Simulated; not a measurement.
# CH₆Si (singlet): correlated methods under varied settings at distance C1–H5 along a hydrogen transfer = 1.569 Å, part 2 of 2

Gaussian basis; the settings change from run to run. Earlier steps stand in the parts before.

**7. BCCD/6-31G***

The input, in.yaml:

```yaml
crystal:
  periodic: [false, false, false]
  atoms:
    - {symbol: C, position_ang: [-2.125350, 0.038195, -0.000001]}
    - {symbol: H, position_ang: [-2.488555, 1.065495, -0.000001]}
    - {symbol: H, position_ang: [-2.488556, -0.475456, 0.889668]}
    - {symbol: H, position_ang: [-2.488555, -0.475456, -0.889669]}
    - {symbol: H, position_ang: [-0.556350, 0.038195, 0.000000]}
    - {symbol: Si, position_ang: [1.075650, 0.038195, 0.000000]}
    - {symbol: H, position_ang: [1.687830, -0.836090, 1.090013]}
    - {symbol: H, position_ang: [1.687831, -0.836089, -1.090012]}
basis:
  gaussian: {orbitals: "6-31G*"}
magnetization: {spin_polarized: true, initial_magnetization: 0}
hamiltonian: {xc: {name: B3LYP}}
correlation: {method: bccd, electrons: outside_noble_gas}
output: {forces: true}
```

Launch:

```sh
$ dft run in.yaml --threads 1 --pin off --events-out ev --progress --plain --max-ram 2393MiB
```

Output:

```text
Functional definition: B3LYP
  name "B3LYP"
  cite "Stephens, Devlin, Chabalowski & Frisch, J. Phys. Chem. 98, 11623 (1994) doi:10.1021/j100096a001"
  cite "Becke, Phys. Rev. A 38, 3098 (1988) doi:10.1103/PhysRevA.38.3098"
  cite "Lee, Yang & Parr, Phys. Rev. B 37, 785 (1988) doi:10.1103/PhysRevB.37.785"
  cite "Vosko, Wilk & Nusair, Can. J. Phys. 58, 1200 (1980) doi:10.1139/p80-159"
  parameter a0 = 0.2
  parameter ax = 0.72
  parameter ac = 0.81
  exchange = (1 - a0 - ax)*slater_x + ax*b88_x + a0*exact_x
  correlation = (1 - ac)*vwn_rpa_c + ac*lyp_c
499 factors; integrals over basis functions are off by at most 7.9e-4 eV
mean field evaluation 1: about -9002.6594 eV, gradient 3.2e1 eV
mean field evaluation 2: about -9002.8072 eV, gradient 3.2e1 eV
mean field evaluation 4: about -9008.4877 eV, gradient 6.3e0 eV
mean field evaluation 8: about -9008.9186 eV, gradient 7.7e-1 eV
mean field evaluation 16: about -9008.9229 eV, gradient 4.0e-5 eV
mean field evaluation 32: about -9005.2340 eV, gradient 7.1e0 eV
mean field evaluation 64: about -9008.9529 eV, gradient 9.3e-2 eV
mean field -9008.95388889 eV, -331.0729489286 hartree, gradient 7.4e-6 eV, S^2 0.298231; 5 other end points of the search recorded, 0 dependent functions left out
6 core orbitals not correlated: weight in the atoms' cores, before any rotation towards them, 1.000 or more for the frozen orbitals, at most 0.000 for the correlated occupied ones
reference -8982.44086137 eV, -330.0986131383 hartree; 7, 7 occupied and 33, 33 virtual orbitals, 499 factors
second order -6.16078889 eV of doubles, -0.30009828 eV of singles
cycle   1  -6.92957961 eV  change   -4.7e-1 eV  update   8.8e-2
cycle   2  -7.20016283 eV  change   -2.7e-1 eV  update   3.7e-2
cycle   3  -7.32381721 eV  change   -1.2e-1 eV  update   1.9e-2
cycle   4  -7.33687185 eV  change   -1.3e-2 eV  update   9.3e-3
cycle   5  -7.33788027 eV  change   -1.0e-3 eV  update   7.0e-3
cycle   6  -7.33774865 eV  change    1.3e-4 eV  update   6.0e-3
cycle   7  -7.34195468 eV  change   -4.2e-3 eV  update   5.4e-3
cycle   8  -7.34834492 eV  change   -6.4e-3 eV  update   4.8e-3
cycle   9  -7.35281415 eV  change   -4.5e-3 eV  update   3.9e-3
cycle  10  -7.35821150 eV  change   -5.4e-3 eV  update   2.8e-3
cycle  11  -7.35720514 eV  change    1.0e-3 eV  update   2.2e-3
cycle  12  -7.36223612 eV  change   -5.0e-3 eV  update   1.4e-3
cycle  13  -7.35794959 eV  change    4.3e-3 eV  update   1.4e-3
cycle  14  -7.35962550 eV  change   -1.7e-3 eV  update   7.5e-4
cycle  15  -7.35696212 eV  change    2.7e-3 eV  update   8.9e-4
cycle  16  -7.35555406 eV  change    1.4e-3 eV  update   4.7e-4
cycle  17  -7.35435438 eV  change    1.2e-3 eV  update   2.3e-4
cycle  18  -7.35429407 eV  change    6.0e-5 eV  update   5.0e-5
cycle  19  -7.35436902 eV  change   -7.5e-5 eV  update   3.0e-5
cycle  20  -7.35448294 eV  change   -1.1e-4 eV  update   1.3e-5
cycle  21  -7.35445030 eV  change    3.3e-5 eV  update   7.2e-6
cycle  22  -7.35444201 eV  change    8.3e-6 eV  update   2.0e-6
cycle  23  -7.35444086 eV  change    1.1e-6 eV  update   5.6e-7
cycle  24  -7.35444234 eV  change   -1.5e-6 eV  update   2.8e-7
the calculation of the forces begins
Total energy: -8989.79530371 eV, -330.3688839094 hartree
Atom 0 at    -2.125350     0.038195    -0.000001 Å, force     0.779870    -0.559796    -0.000000 eV/Å
Atom 1 at    -2.488555     1.065495    -0.000001 Å, force     0.672668     0.321730    -0.000000 eV/Å
Atom 2 at    -2.488556    -0.475456     0.889668 Å, force     0.395193    -0.139351     0.212322 eV/Å
Atom 3 at    -2.488555    -0.475456    -0.889669 Å, force     0.395193    -0.139351    -0.212322 eV/Å
Atom 4 at    -0.556350     0.038195     0.000000 Å, force    -3.262123     0.423257    -0.000000 eV/Å
Atom 5 at     1.075650     0.038195     0.000000 Å, force     1.804067     0.055199     0.000000 eV/Å
Atom 6 at     1.687830    -0.836090     1.090013 Å, force    -0.392434     0.019156     0.158734 eV/Å
Atom 7 at     1.687831    -0.836089    -1.090012 Å, force    -0.392434     0.019156    -0.158734 eV/Å
Dipole moment:    -0.290166    -0.013062    -0.000000 e Å
```

Run time: 15 s. Hardware: 1 thread of Arm Neoverse V2, shared host.

From the report: ⟨S²⟩ of the determinant 0.298 (pure singlet: 0.00); correlation -7.3544 eV; largest double amplitude 0.19.

**8. CCSD(T) on UHF/def2-mTZVP**

in.yaml: that of step 7 with these lines changed.

```diff
@@ -12,6 +12,4 @@
 basis:
-  gaussian: {orbitals: "6-31G*"}
+  gaussian: {orbitals: def2-mTZVP}
 magnetization: {spin_polarized: true, initial_magnetization: 0}
-hamiltonian: {xc: {name: B3LYP}}
-correlation: {method: bccd, electrons: outside_noble_gas}
-output: {forces: true}
+correlation: {method: ccsd_t, electrons: valence}
```

Launched as before.

Output:

```text
Functional definition: HF
  name "HF"
  cite "Fock, Z. Phys. 61, 126 (1930) doi:10.1007/BF01340294"
  parent pbe
  exchange = exact_x
  correlation = 0
576 factors; integrals over basis functions are off by at most 1.1e-3 eV
mean field evaluation 1: about -8980.5115 eV, gradient 1.9e1 eV
mean field evaluation 2: about -8980.5119 eV, gradient 1.9e1 eV
mean field evaluation 4: about -8983.1035 eV, gradient 2.0e0 eV
mean field evaluation 8: about -8983.2344 eV, gradient 1.0e-1 eV
mean field evaluation 16: about -8984.0157 eV, gradient 8.0e-2 eV
mean field evaluation 32: about -8984.0159 eV, gradient 1.8e-6 eV
mean field evaluation 64: about -8984.0159 eV, gradient 3.1e-5 eV
mean field evaluation 96: about -8984.0159 eV, gradient 4.2e-4 eV
mean field evaluation 128: about -8983.5243 eV, gradient 2.7e0 eV
mean field evaluation 160: about -8981.8314 eV, gradient 2.8e-2 eV
mean field -8984.01588985 eV, -330.1564943674 hartree, gradient 2.1e-6 eV, S^2 0.848414; 7 other end points of the search recorded, 0 dependent functions left out
determinant -8984.01588985 eV, -330.1564943674 hartree, with singles and doubles -8990.71888911 eV, -330.4028250467 hartree
determinant -8981.83144254 eV, -330.0762174094 hartree, with singles and doubles -8989.58389417 eV, -330.3611147519 hartree
determinant -8983.23485183 eV, -330.1277917495 hartree, with singles and doubles -8990.81486310 eV, -330.4063520257 hartree
6 core orbitals not correlated: weight in the atoms' cores, before any rotation towards them, 1.000 or more for the frozen orbitals, at most 0.000 for the correlated occupied ones
reference -8984.01588985 eV, -330.1564943674 hartree; 7, 7 occupied and 46, 46 virtual orbitals, 576 factors
second order -5.45449450 eV of doubles, -0.00000000 eV of singles
cycle   1  -6.68993765 eV  change   -1.6e-1 eV  update   2.5e-2
cycle   2  -6.71396781 eV  change   -2.4e-2 eV  update   1.1e-2
cycle   3  -6.72262465 eV  change   -8.7e-3 eV  update   7.6e-3
cycle   4  -6.73221922 eV  change   -9.6e-3 eV  update   6.4e-3
cycle   5  -6.74719386 eV  change   -1.5e-2 eV  update   4.4e-3
cycle   6  -6.75400199 eV  change   -6.8e-3 eV  update   1.6e-3
cycle   7  -6.75569629 eV  change   -1.7e-3 eV  update   5.5e-4
cycle   8  -6.75626146 eV  change   -5.7e-4 eV  update   2.5e-4
cycle   9  -6.75636160 eV  change   -1.0e-4 eV  update   1.1e-4
cycle  10  -6.75640192 eV  change   -4.0e-5 eV  update   5.2e-5
cycle  11  -6.75644839 eV  change   -4.6e-5 eV  update   2.8e-5
cycle  12  -6.75646075 eV  change   -1.2e-5 eV  update   1.4e-5
perturbative correction -0.23685928 eV, -0.0087044178 hartree
Total energy: -8991.00920988 eV, -330.4134941381 hartree
```

It took 4.8 s on 1 thread of Arm Neoverse V2, shared host.

From the report: ⟨S²⟩ of the determinant 0.848 (pure singlet: 0.00); correlation -6.9933 eV; T1 0.048; largest double amplitude 0.11. The determinant is far from a pure spin state, so its energy mixes those of several spin states (harmless only where they are near-degenerate, as at dissociation).

**9. CCSD(T) on RHF/cc-pVDZ**

in.yaml: that of step 8 with these lines changed.

```diff
@@ -12,4 +12,6 @@
 basis:
-  gaussian: {orbitals: def2-mTZVP}
-magnetization: {spin_polarized: true, initial_magnetization: 0}
-correlation: {method: ccsd_t, electrons: valence}
+  gaussian: {orbitals: cc-pVDZ}
+magnetization: {spin_polarized: false}
+correlation: {method: ccsd_t, electrons: outside_noble_gas}
+accuracy: high
+output: {forces: true}
```

The command is unchanged.

Output:

```text
Functional definition: HF
  name "HF"
  cite "Fock, Z. Phys. 61, 126 (1930) doi:10.1007/BF01340294"
  parent pbe
  exchange = exact_x
  correlation = 0
1431 factors; integrals over basis functions are off by at most 3.5e-9 eV
mean field evaluation 1: about -8981.0792 eV, gradient 2.2e1 eV
mean field evaluation 2: about -8981.0830 eV, gradient 2.2e1 eV
mean field evaluation 4: about -8983.0278 eV, gradient 2.6e0 eV
mean field evaluation 8: about -8983.1259 eV, gradient 1.6e-1 eV
mean field evaluation 16: about -8982.4206 eV, gradient 1.4e1 eV
mean field -8983.12649763 eV, -330.1238098062 hartree, gradient 8.7e-8 eV, S^2 0.000000; 0 other end points of the search recorded, 0 dependent functions left out; unrestricted orbitals would lower it
mean field evaluation 32: about -8983.8946 eV, gradient 2.2e0 eV
6 core orbitals not correlated: weight in the atoms' cores, before any rotation towards them, 1.000 or more for the frozen orbitals, at most 0.000 for the correlated occupied ones
reference -8983.12649763 eV, -330.1238098062 hartree; 7, 7 occupied and 49, 49 virtual orbitals, 1431 factors
second order -7.46590114 eV of doubles, -0.00000000 eV of singles
cycle   1  -8.34408039 eV  change   -8.8e-1 eV  update   9.8e-2
cycle   2  -8.72742527 eV  change   -3.8e-1 eV  update   4.3e-2
cycle   3  -8.85088731 eV  change   -1.2e-1 eV  update   2.7e-2
cycle   4  -8.85402513 eV  change   -3.1e-3 eV  update   1.3e-2
cycle   5  -8.85594312 eV  change   -1.9e-3 eV  update   6.5e-3
cycle   6  -8.85509693 eV  change    8.5e-4 eV  update   3.4e-3
cycle   7  -8.85519460 eV  change   -9.8e-5 eV  update   1.6e-3
cycle   8  -8.85553486 eV  change   -3.4e-4 eV  update   6.6e-4
cycle   9  -8.85548787 eV  change    4.7e-5 eV  update   2.3e-4
cycle  10  -8.85545717 eV  change    3.1e-5 eV  update   6.3e-5
cycle  11  -8.85547827 eV  change   -2.1e-5 eV  update   2.3e-5
cycle  12  -8.85547616 eV  change    2.1e-6 eV  update   9.2e-6
cycle  13  -8.85548017 eV  change   -4.0e-6 eV  update   3.2e-6
cycle  14  -8.85547784 eV  change    2.3e-6 eV  update   1.1e-6
cycle  15  -8.85547676 eV  change    1.1e-6 eV  update   3.9e-7
cycle  16  -8.85547672 eV  change    4.2e-8 eV  update   1.1e-7
cycle  17  -8.85547665 eV  change    7.3e-8 eV  update   5.9e-8
cycle  18  -8.85547664 eV  change    5.8e-9 eV  update   3.3e-8
cycle  19  -8.85547688 eV  change   -2.4e-7 eV  update   2.0e-7
cycle  20  -8.85547693 eV  change   -4.9e-8 eV  update   8.5e-8
cycle  21  -8.85547703 eV  change   -1.0e-7 eV  update   3.6e-8
cycle  22  -8.85547706 eV  change   -2.5e-8 eV  update   1.4e-8
cycle  23  -8.85547706 eV  change   -3.5e-9 eV  update   4.9e-9
cycle  24  -8.85547706 eV  change   -1.4e-9 eV  update   2.0e-9
cycle  25  -8.85547706 eV  change  -3.3e-10 eV  update  8.7e-10
perturbative correction -0.33382137 eV, -0.0122677090 hartree
the calculation of the forces begins
Total energy: -8992.31579607 eV, -330.4615102948 hartree
Atom 0 at    -2.125350     0.038195    -0.000001 Å, force     0.941760    -0.546896    -0.000000 eV/Å
Atom 1 at    -2.488555     1.065495    -0.000001 Å, force     0.511431     0.732291    -0.000000 eV/Å
Atom 2 at    -2.488556    -0.475456     0.889668 Å, force     0.250590    -0.343090     0.565374 eV/Å
Atom 3 at    -2.488555    -0.475456    -0.889669 Å, force     0.250590    -0.343090    -0.565374 eV/Å
Atom 4 at    -0.556350     0.038195     0.000000 Å, force    -2.764042     0.451702    -0.000000 eV/Å
Atom 5 at     1.075650     0.038195     0.000000 Å, force     1.512206    -0.004967    -0.000000 eV/Å
Atom 6 at     1.687830    -0.836090     1.090013 Å, force    -0.351267     0.027025     0.203757 eV/Å
Atom 7 at     1.687831    -0.836089    -1.090012 Å, force    -0.351267     0.027025    -0.203757 eV/Å
Dipole moment:    -0.281596     0.029313    -0.000000 e Å
```

Wall time 14 s (1 thread of Arm Neoverse V2, shared host); peak memory 0.34 GiB.

From the report: correlation -9.1893 eV; T1 0.026; largest double amplitude 0.20.

**10. All runs side by side**

| level | correlated | functions | energy (eV) | time |
| --- | --- | --- | --- | --- |
| CCSDT(Q) on RHF/STO-3G | valence | 20 | -8883.3159 | 0.63 s |
| HF/6-31G |  | 34 | -8981.9779 | 0.45 s |
| CCSD on RHF/def2-mTZVP | valence | 59 | -8990.8133 | 8 s |
| NEVPT2(4,5)/STO-3G | outside noble gas | 20 | -8882.3898 | 0.63 s |
| CCSD(T) on RHF/6-31G | valence | 34 | -8987.0927 | 0.45 s |
| BCCD/6-31G* (on B3LYP orbitals) | outside noble gas | 46 | -8989.7953 | 15 s |
| CCSD(T) on UHF/def2-mTZVP | valence | 59 | -8991.0092 | 4.8 s |
| CCSD(T) on RHF/cc-pVDZ | outside noble gas | 62 | -8992.3158 | 14 s |

**11. What came out**

What follows sums up all 2 parts.

| quantity | value |
| --- | --- |
| runs | 8 |
| quickest | HF/6-31G, 0.45 s |
| slowest | BCCD/6-31G* (on B3LYP orbitals), 15 s |

Total energies in different bases, with other cores or another treatment of relativity can't be set against each other. BCCD/6-31G* (on B3LYP orbitals) took 32 times as long as HF/6-31G; the jobs differ in more than the method.
